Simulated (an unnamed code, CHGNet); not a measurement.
## How well does each level of theory give the elastic constant C11 of bcc Rb?

Reference value: 3.4 GPa (measured, temperature not stated, no zero-point or thermal correction; as tabulated in arXiv:1601.06701).

| level (code) | value (GPa) | cell (Å³/atom) | difference (%) |
|---|---|---|---|
| CHGNet 0.3.0 (CHGNet) | 13.5 | 82.55 | +297 |
| LDA (unnamed code) | 3.9 | 77.71 | +14.7 |
| PBE (unnamed code) | 3.1 | 91.12 | -8.8 |
| PBEsol (unnamed code) | 3.3 | 86.38 | -2.9 |
| r²SCAN (unnamed code) | 3.1 | 94.85 | -8.8 |

The reference's temperature isn't stated, so close values are not ranked against it. Off by more than 25 % (a bound picked here): CHGNet 0.3.0 (+297 %).

The measured value isn't corrected to a static lattice, so vibrations enter the comparison. A static lattice is as a rule stiffer than a warm one, by over a tenth in soft solids.  Each level is taken at its own relaxed cell. Cutoffs differ between the levels. The unnamed code's density-functional and Hartree–Fock values are scalar-relativistic unless marked +SOC, with PAW data made under PBE.

Machine-learned potentials (CHGNet 0.3.0) are trained on DFT data, which may include these solids.

Differences are worked out from the printed values.

The unnamed code is an electronic-structure program.
